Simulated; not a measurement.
Computed properties of SnO₂

SnO2:
```
SnO2
1.0
    4.75474     0.00000     0.00000
    0.00000     4.75474     0.00000
    0.00000     0.00000     3.18807
Sn O
2 4
Cartesian
  2.37737   2.37737   1.59404
  0.00000   0.00000   0.00000
  0.92173   3.83301   1.59404
  3.83301   0.92173   1.59404
  3.29910   3.29910   0.00000
  1.45564   1.45564   0.00000
```

Space group P4_2/mnm (No. 136), rutile; conventional cell a = 4.755 Å, b = 4.755 Å, c = 3.188 Å, α = 90.00°, β = 90.00°, γ = 90.00°.

Method: plane-wave PAW HSE06. The cell and atoms are relaxed at this level. Other levels are named where they apply.

### Cell and energy

```json
{
 "volume_per_atom": "12.01 Å³",
 "density": "6.94 g/cm³"
}
```

### Electronic structure

```json
{
  "band_gap": "2.93 eV (direct)",
  "valence_band_maximum": "at Γ",
  "conduction_band_minimum": "at Γ",
  "Gap with spin–orbit coupling": "2.94 eV (at the special points and the edges found without it)"
}
```

### Mechanics

```json
{
  "Bulk modulus (Birch–Murnaghan fit)": "203 GPa",
  "Pressure derivative B′": "5.3"
}
```

### Charges

```json
{
 "bader_charges": "Sn +2.63, O -1.31 e"
}
```

Measured values beside these (the calculation is for a static lattice, so differences also hold thermal and zero-point effects unless the basis says static lattice):

| quantity | measured | HSE06 | basis and source |
|---|---|---|---|
| a (Å) | 4.737 | 4.755 | room temperature; as given in Zenji Hiroi, Progress in Solid State Chemistry (2015), arXiv:1503.02262 |
| c (Å) | 3.186 | 3.188 | room temperature; as given in Zenji Hiroi, Progress in Solid State Chemistry (2015), arXiv:1503.02262 |

Symmetry was held in the HSE06 relaxation. The hybrid was solved on a coarse mesh, the path and, where they were found, the r²SCAN edge points; its band edges are the extreme levels among these. Scalar-relativistic: spin–orbit coupling is off unless named, which matters more the heavier the elements.

Potentials: the earlier of the program's two PAW sets. The files were generated under PBE; for other functionals the program regenerates the frozen cores, and for LDA and PBEsol the local potential too.
